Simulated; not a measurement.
**CHOSi (doublet): correlated methods under varied settings**

What do other methods and options give for CHOSi (doublet) at this geometry, and how long do they take?

Computed with an electronic-structure code, Gaussian basis. Level: the settings change from run to run.

23 further runs of the same task are left out: 11 that didn't finish, 12 set aside as unsound or not needed. Runs told in other sessions of the task aren't counted.

**1. The geometry**

The geometry is a PBE0/def2-TZVP stationary point (not a proven minimum).

4 atoms, charge 0, spin multiplicity 2.

Atoms are counted from 1 here; the program's logs count them from 0.

Bond lengths: C1–O2 1.127 Å, Si3–H4 1.529 Å.

**2. CASCI(7,5)/STO-3G**

Contents of in.yaml:

```yaml
crystal:
  periodic: [false, false, false]
  atoms:
    - {symbol: C, position_ang: [0.000000, -0.024020, 2.154831]}
    - {symbol: O, position_ang: [0.000000, 0.064782, 1.031260]}
    - {symbol: Si, position_ang: [0.000000, -0.078311, -1.463067]}
    - {symbol: H, position_ang: [0.000000, 1.439987, -1.279434]}
basis:
  gaussian: {orbitals: STO-3G}
magnetization: {spin_polarized: false, initial_magnetization: 1}
correlation: {active_space: {window: {electrons: 7, orbitals: 5}, fixed_orbitals: true, states: [{multiplicity: 2, weights: [1, 1]}], root: 1}}
accuracy: high
scf: {lower_state_search: off}
```

Run with:

```console
dft run in.yaml --threads 1 --pin off --events-out ev --progress --plain --max-ram 2393MiB
```

Standard output:

```text
Functional definition: HF
  name "HF"
  cite "Fock, Z. Phys. 61, 126 (1930) doi:10.1007/BF01340294"
  parent pbe
  exchange = exact_x
  correlation = 0
these checks for a lower state are left out or cut short: stability, starts, cluster_reference, orbital_swaps, neighbouring_geometries, increment
335 factors; integrals over basis functions are off by at most 3.1e-8 eV
mean field evaluation 1: about -10809.9429 eV, gradient 1.4e1 eV
mean field evaluation 2: about -10809.9838 eV, gradient 1.4e1 eV
mean field evaluation 4: about -10810.6939 eV, gradient 9.1e-1 eV
mean field evaluation 8: about -10810.6983 eV, gradient 8.0e-5 eV
mean field -10810.69827432 eV, -397.2858338269 hartree, gradient 1.5e-8 eV, S^2 0.750000; 0 other end points of the search recorded, 0 dependent functions left out
reference -10810.69827432 eV, -397.2858338269 hartree; 15, 14 occupied and 5, 6 virtual orbitals, 335 factors
state -10810.79329461 eV, -397.2893257581 hartree
state -10807.50714239 eV, -397.1685618913 hartree
Total energy: -10807.50714239 eV, -397.1685618913 hartree
Checks for a lower state left out: stability, starts, cluster_reference, orbital_swaps, neighbouring_geometries, increment
```

It took 0.09 s on 1 thread of Arm Neoverse V1, shared host.


**3. HF (ROHF)/cc-pVDZ**

Contents of in.yaml:

```yaml
crystal:
  periodic: [false, false, false]
  atoms:
    - {symbol: C, position_ang: [0.000000, -0.024020, 2.154831]}
    - {symbol: O, position_ang: [0.000000, 0.064782, 1.031260]}
    - {symbol: Si, position_ang: [0.000000, -0.078311, -1.463067]}
    - {symbol: H, position_ang: [0.000000, 1.439987, -1.279434]}
basis:
  gaussian: {orbitals: cc-pVDZ}
magnetization: {spin_polarized: false, initial_magnetization: 1}
hamiltonian: {xc: hf}
output: {orbitals: {seedname: orbitals}}
```

Launched as before.

Standard output:

```text
Functional definition: HF
  name "HF"
  cite "Fock, Z. Phys. 61, 126 (1930) doi:10.1007/BF01340294"
  parent pbe
  exchange = exact_x
  correlation = 0
494 factors; integrals over basis functions are off by at most 1.3e-3 eV
mean field evaluation 1: about -10942.5024 eV, gradient 2.1e1 eV
mean field evaluation 2: about -10942.5074 eV, gradient 2.1e1 eV
mean field evaluation 4: about -10943.6980 eV, gradient 2.6e0 eV
mean field evaluation 8: about -10943.7220 eV, gradient 6.4e-2 eV
mean field evaluation 16: about -10943.4035 eV, gradient 1.4e0 eV
mean field evaluation 32: about -10943.1459 eV, gradient 1.0e0 eV
mean field -10943.72203906 eV, -402.1743670143 hartree, gradient 1.8e-5 eV, S^2 0.750000; 3 other end points of the search recorded, 0 dependent functions left out
reference -10943.72203906 eV, -402.1743670143 hartree; 15, 14 occupied and 36, 37 virtual orbitals, 494 factors
Total energy: -10943.72203906 eV, -402.1743670143 hartree
```

Run time: 0.63 s. Hardware: 1 thread of Arm Neoverse V1, shared host.

**4. HF (ROHF)/cc-pVDZ**

in.yaml, as its differences from that of step 3:

```diff
@@ -8,5 +8,7 @@
 basis:
-  gaussian: {orbitals: cc-pVDZ}
+  gaussian: {orbitals: cc-pVDZ, point_charges: [{charge: 0.50, position_ang: [3.525, -0.755, -0.213]}]}
 magnetization: {spin_polarized: false, initial_magnetization: 1}
 hamiltonian: {xc: hf}
+accuracy: high
+scf: {lower_state_search: full}
 output: {orbitals: {seedname: orbitals}}
```

Same command.

Standard output:

```text
Functional definition: HF
  name "HF"
  cite "Fock, Z. Phys. 61, 126 (1930) doi:10.1007/BF01340294"
  parent pbe
  exchange = exact_x
  correlation = 0
1032 factors; integrals over basis functions are off by at most 3.6e-9 eV
mean field evaluation 1: about -10942.5506 eV, gradient 2.2e1 eV
mean field evaluation 2: about -10942.5562 eV, gradient 2.2e1 eV
mean field evaluation 4: about -10943.7889 eV, gradient 2.6e0 eV
mean field evaluation 8: about -10943.8130 eV, gradient 7.4e-2 eV
mean field evaluation 16: about -10943.8132 eV, gradient 2.3e-8 eV
mean field evaluation 32: about -10943.4535 eV, gradient 1.5e0 eV
mean field evaluation 64: about -10858.8557 eV, gradient 1.0e2 eV
mean field evaluation 96: about -10943.8132 eV, gradient 4.8e-5 eV
mean field evaluation 128: about -10943.8132 eV, gradient 2.1e-8 eV
mean field -10943.81316003 eV, -402.1777156482 hartree, gradient 2.3e-8 eV, S^2 0.750000; 6 other end points of the search recorded, 0 dependent functions left out
reference -10943.81316003 eV, -402.1777156482 hartree; 15, 14 occupied and 36, 37 virtual orbitals, 1032 factors
Total energy: -10943.81316003 eV, -402.1777156482 hartree
```

Wall time 2 s (1 thread of Arm Neoverse V1, shared host).

**5. MP2 on UHF/cc-pVDZ**

Contents of in.yaml:

```yaml
crystal:
  periodic: [false, false, false]
  atoms:
    - {symbol: C, position_ang: [0.000000, -0.024020, 2.154831]}
    - {symbol: O, position_ang: [0.000000, 0.064782, 1.031260]}
    - {symbol: Si, position_ang: [0.000000, -0.078311, -1.463067]}
    - {symbol: H, position_ang: [0.000000, 1.439987, -1.279434]}
basis:
  gaussian: {orbitals: cc-pVDZ}
magnetization: {spin_polarized: true, initial_magnetization: 1}
correlation: {method: mp2, electrons: outside_noble_gas}
```

The command is unchanged.

Standard output:

```text
Functional definition: HF
  name "HF"
  cite "Fock, Z. Phys. 61, 126 (1930) doi:10.1007/BF01340294"
  parent pbe
  exchange = exact_x
  correlation = 0
494 factors; integrals over basis functions are off by at most 1.3e-3 eV
mean field evaluation 1: about -10942.4898 eV, gradient 1.5e1 eV
mean field evaluation 2: about -10942.4948 eV, gradient 1.5e1 eV
mean field evaluation 4: about -10943.7882 eV, gradient 2.2e0 eV
mean field evaluation 8: about -10943.8404 eV, gradient 1.8e-2 eV
mean field evaluation 16: about -10942.9915 eV, gradient 5.8e-3 eV
mean field evaluation 32: about -10943.4041 eV, gradient 1.4e0 eV
mean field -10943.84036327 eV, -402.1787153488 hartree, gradient 1.9e-6 eV, S^2 0.774944; 9 other end points of the search recorded, 0 dependent functions left out
7 core orbitals not correlated: weight in the atoms' cores, before any rotation towards them, 1.000 or more for the frozen orbitals, at most 0.000 for the correlated occupied ones
reference -10943.84036327 eV, -402.1787153488 hartree; 8, 7 occupied and 36, 37 virtual orbitals, 494 factors
second order -9.63044782 eV of doubles, -0.00000000 eV of singles
Total energy: -10953.47081109 eV, -402.5326277785 hartree
```

Wall time 1.3 s (1 thread of Arm Neoverse V1, shared host).

From the report: ⟨S²⟩ of the determinant 0.775 (pure doublet: 0.75).

**6. MRCISD+Q(5,5)/6-31G**

in.yaml, as its differences from that of step 5:

```diff
@@ -8,4 +8,4 @@
 basis:
-  gaussian: {orbitals: cc-pVDZ}
-magnetization: {spin_polarized: true, initial_magnetization: 1}
-correlation: {method: mp2, electrons: outside_noble_gas}
+  gaussian: {orbitals: 6-31G}
+magnetization: {spin_polarized: false, initial_magnetization: 1}
+correlation: {method: fic_mrcisd_q, electrons: valence, active_space: {window: {electrons: 5, orbitals: 5}, states: [{multiplicity: 2, weights: [0.5, 1]}], root: 1}}
```

The command is unchanged.

Standard output:

```text
Functional definition: HF
  name "HF"
  cite "Fock, Z. Phys. 61, 126 (1930) doi:10.1007/BF01340294"
  parent pbe
  exchange = exact_x
  correlation = 0
671 factors; integrals over basis functions are off by at most 4.2e-8 eV
mean field evaluation 1: about -10939.4092 eV, gradient 2.2e1 eV
mean field evaluation 2: about -10939.4209 eV, gradient 2.2e1 eV
mean field evaluation 4: about -10940.6456 eV, gradient 2.2e0 eV
mean field evaluation 8: about -10940.6652 eV, gradient 4.6e-4 eV
mean field evaluation 16: about -10939.7741 eV, gradient 4.1e-1 eV
mean field evaluation 32: about -10940.6647 eV, gradient 2.8e-1 eV
mean field -10940.66515460 eV, -402.0620285824 hartree, gradient 2.7e-6 eV, S^2 0.750000; 6 other end points of the search recorded, 0 dependent functions left out
reference -10940.66515460 eV, -402.0620285824 hartree; 15, 14 occupied and 18, 19 virtual orbitals, 671 factors
state -10941.58476201 eV, -402.0958235314 hartree
state -10940.77774838 eV, -402.0661663274 hartree
contracted CI cycle   1: correlation 0.00000000 eV, 0.0000000000 hartree, residual 2.10e1 eV
contracted CI cycle   2: correlation -5.09477982 eV, -0.1872297049 hartree, residual 4.81e0 eV
contracted CI cycle   3: correlation -5.48493351 eV, -0.2015675887 hartree, residual 1.45e0 eV
contracted CI cycle   4: correlation -5.52089170 eV, -0.2028890280 hartree, residual 4.64e-1 eV
contracted CI cycle   5: correlation -5.52465472 eV, -0.2030273161 hartree, residual 1.69e-1 eV
contracted CI cycle   6: correlation -5.52513765 eV, -0.2030450636 hartree, residual 6.09e-2 eV
contracted CI cycle   7: correlation -5.52520275 eV, -0.2030474558 hartree, residual 1.90e-2 eV
contracted CI cycle   8: correlation -5.52520915 eV, -0.2030476910 hartree, residual 6.00e-3 eV
contracted CI cycle   9: correlation -5.52520983 eV, -0.2030477160 hartree, residual 2.55e-3 eV
contracted CI cycle  10: correlation -5.52520995 eV, -0.2030477204 hartree, residual 1.03e-3 eV
state -10941.58476201 eV, -402.0958235314 hartree; corrected -10947.63765613 eV, -402.3182632876 hartree
contracted CI cycle   1: correlation 0.00000000 eV, 0.0000000000 hartree, residual 2.10e1 eV
contracted CI cycle   2: correlation -5.05955340 eV, -0.1859351578 hartree, residual 4.78e0 eV
contracted CI cycle   3: correlation -5.44265412 eV, -0.2000138496 hartree, residual 1.43e0 eV
contracted CI cycle   4: correlation -5.47762081 eV, -0.2012988519 hartree, residual 4.51e-1 eV
contracted CI cycle   5: correlation -5.48119299 eV, -0.2014301273 hartree, residual 1.60e-1 eV
contracted CI cycle   6: correlation -5.48161681 eV, -0.2014457023 hartree, residual 5.73e-2 eV
contracted CI cycle   7: correlation -5.48167273 eV, -0.2014477573 hartree, residual 1.79e-2 eV
contracted CI cycle   8: correlation -5.48167829 eV, -0.2014479615 hartree, residual 5.19e-3 eV
contracted CI cycle   9: correlation -5.48167879 eV, -0.2014479800 hartree, residual 2.06e-3 eV
contracted CI cycle  10: correlation -5.48167887 eV, -0.2014479828 hartree, residual 8.36e-4 eV
state -10940.77774838 eV, -402.0661663274 hartree; corrected -10946.77241268 eV, -402.2864661773 hartree
Total energy: -10946.77241268 eV, -402.2864661773 hartree
```

Run time: 2.8 s. Hardware: 1 thread of Arm Neoverse V1, shared host.


(Part 1 of 2 ends here.)
